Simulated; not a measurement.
# CH₄Si (triplet): one geometry, many settings

Aim: run CH₄Si (triplet) at one geometry under a spread of methods and options, and see what each costs and gives.

Program: an electronic-structure code, Gaussian basis. Level of theory: the settings change from run to run. These are calculated values, not measurements.

19 further runs of the same task are left out: 6 that didn't finish, 13 set aside as unsound or not needed.

**1. The system**

The geometry is a PBE0/def2-TZVP stationary point (not a proven minimum) of the parent state, kept for this charge and spin.

6 atoms, charge 0, spin multiplicity 3.

Atoms are counted from 1 here; the program's logs count them from 0.

Bond lengths: Si1–C2 1.868 Å, Si1–H3 1.493 Å, Si1–H4 1.491 Å, Si1–H5 1.491 Å, C2–H6 1.105 Å. Angles: C2–Si1–H3 123.0°, C2–Si1–H4 102.9°, C2–Si1–H5 102.9°, H3–Si1–H4 109.1°, H3–Si1–H5 109.1°, H4–Si1–H5 109.2°, Si1–C2–H6 114.3°.

Geometry (Å):

```xyz
6

Si    0.00000    0.03065    0.52697
C     0.00000   -0.13134   -1.33372
H     0.00000    1.34843    1.22780
H     1.21534   -0.73508    0.92761
H    -1.21534   -0.73508    0.92761
H     0.00000    0.83268   -1.87395
```

**2. MP2 on ROHF/STO-3G**

in.yaml reads:

```yaml
crystal:
  periodic: [false, false, false]
  atoms:
    - {symbol: Si, position_ang: [0.000000, 0.030650, 0.526970]}
    - {symbol: C, position_ang: [0.000000, -0.131335, -1.333717]}
    - {symbol: H, position_ang: [0.000000, 1.348427, 1.227799]}
    - {symbol: H, position_ang: [1.215343, -0.735078, 0.927610]}
    - {symbol: H, position_ang: [-1.215343, -0.735078, 0.927610]}
    - {symbol: H, position_ang: [0.000000, 0.832681, -1.873946]}
basis:
  gaussian: {orbitals: STO-3G}
magnetization: {spin_polarized: false, initial_magnetization: 2}
correlation: {method: mp2, electrons: valence}
scf: {lower_state_search: off}
```

Launch:

```sh
dft run in.yaml --threads 1 --pin off --events-out ev --progress --plain --max-ram 2393MiB
```

Log:

```text
Functional definition: HF
  name "HF"
  cite "Fock, Z. Phys. 61, 126 (1930) doi:10.1007/BF01340294"
  parent pbe
  exchange = exact_x
  correlation = 0
these checks for a lower state are left out or cut short: stability, starts, cluster_reference, orbital_swaps, neighbouring_geometries, increment
211 factors; integrals over basis functions are off by at most 3.2e-5 eV
mean field evaluation 1: about -8847.9777 eV, gradient 1.1e1 eV
mean field evaluation 2: about -8848.0071 eV, gradient 1.1e1 eV
mean field evaluation 4: about -8849.2880 eV, gradient 9.7e-1 eV
mean field evaluation 8: about -8849.3014 eV, gradient 7.7e-3 eV
mean field -8849.30135645 eV, -325.2058265777 hartree, gradient 7.4e-6 eV, S^2 2.000000; 0 other end points of the search recorded, 0 dependent functions left out
6 core orbitals not correlated: weight in the atoms' cores, before any rotation towards them, 1.000 or more for the frozen orbitals, at most 0.000 for the correlated occupied ones
reference -8849.30135645 eV, -325.2058265777 hartree; 7, 5 occupied and 5, 7 virtual orbitals, 211 factors
second order -1.74315480 eV of doubles, -0.04342825 eV of singles
Total energy: -8851.08793951 eV, -325.2714822941 hartree
Checks for a lower state left out: stability, starts, cluster_reference, orbital_swaps, neighbouring_geometries, increment
```

It took 0.19 s on 1 thread of Intel Xeon at 2.50GHz, shared host.

**3. CCSD(T) on ROHF/cc-pVDZ**

in.yaml: that of step 2 with these lines changed.

```diff
@@ -10,5 +10,6 @@
 basis:
-  gaussian: {orbitals: STO-3G}
+  gaussian: {orbitals: cc-pVDZ}
 magnetization: {spin_polarized: false, initial_magnetization: 2}
-correlation: {method: mp2, electrons: valence}
-scf: {lower_state_search: off}
+correlation: {method: ccsd_t, electrons: outside_noble_gas}
+scf: {lower_state_search: full}
+output: {forces: true}
```

Same command.

Log, shortened:

```text
Functional definition: HF
  name "HF"
  cite "Fock, Z. Phys. 61, 126 (1930) doi:10.1007/BF01340294"
  parent pbe
[...]
488 factors; integrals over basis functions are off by at most 9.2e-4 eV
[...]
mean field -8952.81586973 eV, -329.0099147759 hartree, gradient 2.4e-6 eV, S^2 2.000000; 5 other end points of the search recorded, 0 dependent functions left out
[...]
6 core orbitals not correlated: weight in the atoms' cores, before any rotation towards them, 1.000 or more for the frozen orbitals, at most 0.000 for the correlated occupied ones
reference -8952.81586973 eV, -329.0099147759 hartree; 7, 5 occupied and 39, 41 virtual orbitals, 488 factors
second order -5.22250426 eV of doubles, -0.07689397 eV of singles
cycle   1  -6.14845394 eV  change   -8.5e-1 eV  update   6.6e-2
[...]
cycle  13  -6.45640574 eV  change    3.4e-6 eV  update   1.8e-6
perturbative correction -0.14032800 eV, -0.0051569590 hartree
[...]
Total energy: -8959.41260347 eV, -329.2523402694 hartree
Atom 0 at     0.000000     0.030650     0.526970 Å, force     0.000000    -1.813155     0.310765 eV/Å
Atom 1 at     0.000000    -0.131335    -1.333717 Å, force    -0.000000     1.877563     0.498865 eV/Å
Atom 2 at     0.000000     1.348427     1.227799 Å, force    -0.000000     0.224676    -0.500068 eV/Å
Atom 3 at     1.215343    -0.735078     0.927610 Å, force     0.039299     0.064151     0.412857 eV/Å
Atom 4 at    -1.215343    -0.735078     0.927610 Å, force    -0.039299     0.064151     0.412857 eV/Å
Atom 5 at     0.000000     0.832681    -1.873946 Å, force     0.000000    -0.417386    -1.135276 eV/Å
Dipole moment:     0.000000     0.213833    -0.004152 e Å
```

Run time: 16 s. Hardware: 1 thread of Intel Xeon at 2.50GHz, shared host.

From the report: correlation -6.5967 eV; T1 0.019; largest double amplitude 0.03.

**4. MRCISD+Q(relaxed)(6,4)/STO-3G**

in.yaml: that of step 3 with these lines changed.

```diff
@@ -10,6 +10,5 @@
 basis:
-  gaussian: {orbitals: cc-pVDZ}
+  gaussian: {orbitals: STO-3G}
 magnetization: {spin_polarized: false, initial_magnetization: 2}
-correlation: {method: ccsd_t, electrons: outside_noble_gas}
-scf: {lower_state_search: full}
-output: {forces: true}
+correlation: {method: fic_mrcisd_q_relaxed, electrons: outside_noble_gas, active_space: {window: {electrons: 6, orbitals: 4}}}
+scf: {lower_state_search: off}
```

The command is unchanged.

Log, shortened:

```text
Functional definition: HF
  name "HF"
  cite "Fock, Z. Phys. 61, 126 (1930) doi:10.1007/BF01340294"
  parent pbe
[...]
211 factors; integrals over basis functions are off by at most 3.2e-5 eV
[...]
mean field -8849.30135645 eV, -325.2058265777 hartree, gradient 7.4e-6 eV, S^2 2.000000; 0 other end points of the search recorded, 0 dependent functions left out
reference -8849.30135645 eV, -325.2058265777 hartree; 13, 11 occupied and 5, 7 virtual orbitals, 211 factors
state -8849.30164730 eV, -325.2058372662 hartree
contracted CI cycle   1: correlation 0.00000000 eV, 0.0000000000 hartree, residual 1.01e1 eV
contracted CI cycle   2: correlation -2.47776891 eV, -0.0910563280 hartree, residual 1.86e0 eV
contracted CI cycle   3: correlation -2.56135731 eV, -0.0941281449 hartree, residual 4.95e-1 eV
contracted CI cycle   4: correlation -2.56775108 eV, -0.0943631116 hartree, residual 1.42e-1 eV
contracted CI cycle   5: correlation -2.56833631 eV, -0.0943846184 hartree, residual 4.53e-2 eV
contracted CI cycle   6: correlation -2.56839176 eV, -0.0943866562 hartree, residual 1.65e-2 eV
contracted CI cycle   7: correlation -2.56839854 eV, -0.0943869056 hartree, residual 6.43e-3 eV
contracted CI cycle   8: correlation -2.56839981 eV, -0.0943869521 hartree, residual 2.15e-3 eV
contracted CI cycle   9: correlation -2.56839995 eV, -0.0943869571 hartree, residual 7.37e-4 eV
state -8849.30164730 eV, -325.2058372662 hartree; corrected -8852.04994596 eV, -325.3068353790 hartree
WARN: 2 active orbitals are nearly empty or full. The corrections depend on them more than the energy does, and are more stable in an active space without them
Total energy: -8852.04994596 eV, -325.3068353790 hartree
Checks for a lower state left out: stability, starts, cluster_reference, orbital_swaps, neighbouring_geometries, increment
```

Wall time 1.3 s (1 thread of Intel Xeon at 2.50GHz, shared host).

From the report: 8 determinants; active occupations 2.00, 2.00, 1.00, 1.00. The report marks this result as in doubt.

**5. HF/cc-pVDZ**

in.yaml: that of step 4 with these lines changed.

```diff
@@ -10,5 +10,5 @@
 basis:
-  gaussian: {orbitals: STO-3G}
+  gaussian: {orbitals: cc-pVDZ}
 magnetization: {spin_polarized: false, initial_magnetization: 2}
-correlation: {method: fic_mrcisd_q_relaxed, electrons: outside_noble_gas, active_space: {window: {electrons: 6, orbitals: 4}}}
-scf: {lower_state_search: off}
+hamiltonian: {xc: hf, pseudopotentials: {relativity: none}}
+output: {forces: true, orbitals: {seedname: orbitals}}
```

Launched as before.

Log, shortened:

```text
Functional definition: HF
  name "HF"
  cite "Fock, Z. Phys. 61, 126 (1930) doi:10.1007/BF01340294"
  parent pbe
[...]
488 factors; integrals over basis functions are off by at most 9.2e-4 eV
[...]
mean field -8952.81586973 eV, -329.0099147759 hartree, gradient 3.2e-5 eV, S^2 2.000000; 0 other end points of the search recorded, 0 dependent functions left out
[...]
reference -8952.81586973 eV, -329.0099147759 hartree; 13, 11 occupied and 39, 41 virtual orbitals, 488 factors
Total energy: -8952.81586973 eV, -329.0099147759 hartree
Atom 0 at     0.000000     0.030650     0.526970 Å, force     0.000000    -1.977625     0.354613 eV/Å
Atom 1 at     0.000000    -0.131335    -1.333717 Å, force    -0.000000     2.542617     0.291220 eV/Å
Atom 2 at     0.000000     1.348427     1.227799 Å, force     0.000000     0.113465    -0.625604 eV/Å
Atom 3 at     1.215343    -0.735078     0.927610 Å, force    -0.038022     0.150839     0.411289 eV/Å
Atom 4 at    -1.215343    -0.735078     0.927610 Å, force     0.038022     0.150839     0.411289 eV/Å
Atom 5 at     0.000000     0.832681    -1.873946 Å, force     0.000000    -0.980135    -0.842806 eV/Å
Dipole moment:     0.000000     0.220262    -0.017969 e Å
```

Run time: 1.4 s. Hardware: 1 thread of Intel Xeon at 2.50GHz, shared host.

**6. MRCISD+Q(6,7)/STO-3G**

in.yaml: that of step 5 with these lines changed.

```diff
@@ -10,5 +10,6 @@
 basis:
-  gaussian: {orbitals: cc-pVDZ}
+  gaussian: {orbitals: STO-3G}
 magnetization: {spin_polarized: false, initial_magnetization: 2}
-hamiltonian: {xc: hf, pseudopotentials: {relativity: none}}
-output: {forces: true, orbitals: {seedname: orbitals}}
+hamiltonian: {pseudopotentials: {relativity: none}}
+correlation: {method: fic_mrcisd_q, electrons: outside_noble_gas, active_space: {window: {electrons: 6, orbitals: 7}, states: [{multiplicity: 3, weights: [1, 0.5, 0.5]}], root: 1}}
+accuracy: high
```

The command is unchanged.

Log, shortened:

```text
Functional definition: HF
  name "HF"
  cite "Fock, Z. Phys. 61, 126 (1930) doi:10.1007/BF01340294"
  parent pbe
[...]
314 factors; integrals over basis functions are off by at most 1.4e-8 eV
[...]
mean field -8849.30149857 eV, -325.2058318006 hartree, gradient 3.4e-8 eV, S^2 2.000000; 0 other end points of the search recorded, 0 dependent functions left out
reference -8849.30149857 eV, -325.2058318006 hartree; 13, 11 occupied and 5, 7 virtual orbitals, 314 factors
state -8850.40733866 eV, -325.2464706743 hartree
state -8843.83947295 eV, -325.0051060613 hartree
state -8842.35782852 eV, -324.9506566327 hartree
contracted CI cycle   1: correlation 0.00000000 eV, 0.0000000000 hartree, residual 7.64e0 eV
contracted CI cycle   2: correlation -1.51045163 eV, -0.0555080735 hartree, residual 1.51e0 eV
[...]
contracted CI cycle  10: correlation -1.87981684 eV, -0.0690819947 hartree, residual 4.99e-4 eV
contracted CI cycle  11: correlation -1.87981685 eV, -0.0690819950 hartree, residual 1.81e-4 eV
contracted CI cycle  12: correlation -1.87981685 eV, -0.0690819950 hartree, residual 6.57e-5 eV
contracted CI cycle  13: correlation -1.87981685 eV, -0.0690819950 hartree, residual 2.85e-5 eV
contracted CI cycle  14: correlation -1.87981685 eV, -0.0690819950 hartree, residual 1.08e-5 eV
contracted CI cycle  15: correlation -1.87981685 eV, -0.0690819950 hartree, residual 3.65e-6 eV
state -8842.10065320 eV, -324.9412056141 hartree; corrected -8844.09471170 eV, -325.0144859123 hartree
state -8850.40733866 eV, -325.2464706743 hartree; corrected -8852.04518187 eV, -325.3066603020 hartree
state -8843.83947295 eV, -325.0051060613 hartree; corrected -8845.66301217 eV, -325.0721198916 hartree
state -8842.35782852 eV, -324.9506566327 hartree; corrected -8844.09303913 eV, -325.0144244463 hartree
[...]
Total energy: -8845.66301217 eV, -325.0721198916 hartree
```

Wall time 38 s (1 thread of Intel Xeon at 2.50GHz, shared host).

From the report: 600 determinants; active occupations (of the averaged states) 1.98, 1.49, 1.24, 1.23, 0.03, 0.03, 0.00.

**7. All runs side by side**

Where basis and cores are those of an earlier UCCSDT(Q)/cc-pVDZ run (-8959.4481 eV), and the state is the same kind, the miss against it is given. † marks a result that the program doubts.

| level | correlated | functions | energy (eV) | from UCCSDT(Q) (meV) | time |
| --- | --- | --- | --- | --- | --- |
| MP2 on ROHF/STO-3G | valence | 18 | -8851.0879 |  | 0.19 s |
| CCSD(T) on ROHF/cc-pVDZ | outside noble gas | 52 | -8959.4126 | 35.5 | 16 s |
| MRCISD+Q(relaxed)(6,4)/STO-3G † | outside noble gas | 18 | -8852.0499 |  | 1.3 s |
| HF/cc-pVDZ |  | 52 | -8952.8159 |  | 1.4 s |
| MRCISD+Q(6,7)/STO-3G (excited root 1 of an average) | outside noble gas | 18 | -8845.6630 |  | 38 s |

**8. Results**

| quantity | value |
| --- | --- |
| runs | 5 |
| quickest | MP2 on ROHF/STO-3G, 0.19 s |
| slowest | MRCISD+Q(6,7)/STO-3G (excited root 1 of an average), 38 s |

Total energies in different bases, with other cores or another treatment of relativity can't be set against each other. MRCISD+Q(6,7)/STO-3G (excited root 1 of an average) took 198 times as long as MP2 on ROHF/STO-3G; the jobs differ in more than the method.
